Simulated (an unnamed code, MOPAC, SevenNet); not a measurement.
**α-quartz (SiO2), lattice parameter c**

Reference value: 5.405 Å (measured, 298 K, not corrected to a static lattice; as tabulated in Sutter and Yavaş (2016), arXiv:1612.07049).

| level (code) | value (Å) |
|---|---|
| PM3 semi-empirical Hartree-Fock (MOPAC) | 5.746 |
| SevenNet-0 | 5.513 |
| PBE (unnamed code) | 5.510 |
| PBEsol-D3(BJ) (unnamed code) | 5.382 |
| r²SCAN+rVV10 (unnamed code) | 5.377 |
| HSE06 (unnamed code) | ___ |
| Hartree–Fock (unnamed code) | ___ |

Problem. Some entries are withheld; supply them.

Solution. 
- HSE06 (unnamed code), value (Å): 5.464
- Hartree–Fock (unnamed code), value (Å): 5.488

Differences against the reference: PM3 semi-empirical Hartree-Fock (MOPAC) +6.31 %, SevenNet-0 +2.00 %, PBE +1.94 %, PBEsol-D3(BJ) -0.43 %, r²SCAN+rVV10 -0.52 %, HSE06 +1.09 %, Hartree–Fock +1.54 %.

The reference is not for a static lattice or low temperature, so close values are not ranked against it. Off by more than 1.75 %, or 2.45 % on the side where a correction would as a rule narrow the miss (bounds picked here): PM3 semi-empirical Hartree-Fock (MOPAC) (+6.31 %), SevenNet-0 (+2.00 %), PBE (+1.94 %).

The reference isn't brought to a static lattice, while the calculations are for one, so the differences are not the levels' errors alone.  PM3 semi-empirical Hartree-Fock (MOPAC): the method was fitted mainly to molecules. PM3 semi-empirical Hartree-Fock (MOPAC): the run uses a supercell at the zone centre in place of a k mesh. Cutoffs and k meshes differ between the levels. The unnamed code's density-functional and Hartree–Fock values are scalar-relativistic unless marked +SOC, with PAW data made under PBE.

Machine-learned potentials (SevenNet-0) are trained on DFT data: a solid inside that data is no test of them.

Differences are worked out from the printed values.
